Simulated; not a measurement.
Zinc-blende CuBr, treated with LDA (plane waves, PAW).

Numerical settings: plane-wave cutoff 520 eV, 10×10×10 k mesh, Fermi–Dirac smearing 0.01 eV, no spin polarisation, scalar-relativistic PAW data made under PBE.

Energies at three volumes about the minimum:

| V (Å³/atom) | E − E_lowest (meV/atom) |
|---|---|
| 20.416 | 1.73 |
| 20.832 | 0.00 |
| 21.249 | 1.61 |

Problem. Fit a parabola by hand: where is the minimum, what lattice constant follows, and what is the bulk modulus?

Solution. Slopes: (0.00 − 1.73)/(20.832 − 20.416) = -4.159 and (1.61 − 0.00)/(21.249 − 20.832) = 3.861 meV/Å³. Curvature E″ = 2 × (3.861 − (-4.159))/(21.249 − 20.416) = 19.256 meV/Å⁶. From the middle of the first interval, the slope vanishes at V0 = 20.6240 − (-4.159)/19.256 = 20.840 Å³/atom. B = V0 E″ = 20.840 × 19.256 meV/Å³ × 0.1602 GPa per meV/Å³ = 64.3 GPa. With 8 atoms in the cube, a = (8 × 20.840)^(1/3) = 5.504 Å. The full Birch–Murnaghan fit to all volumes gives V0 = 20.831 Å³/atom and B0 = 64.2 GPa.

Measured, for comparison: bulk modulus 36.6 GPa (temperature not stated, not corrected to a static lattice; as tabulated in Gopakumar et al. (2017), arXiv:1612.07068); lattice constant a 5.676 Å (low temperature, extrapolated to low temperature; as tabulated in arXiv:1206.3780). Computed less measured: bulk modulus +75 %.
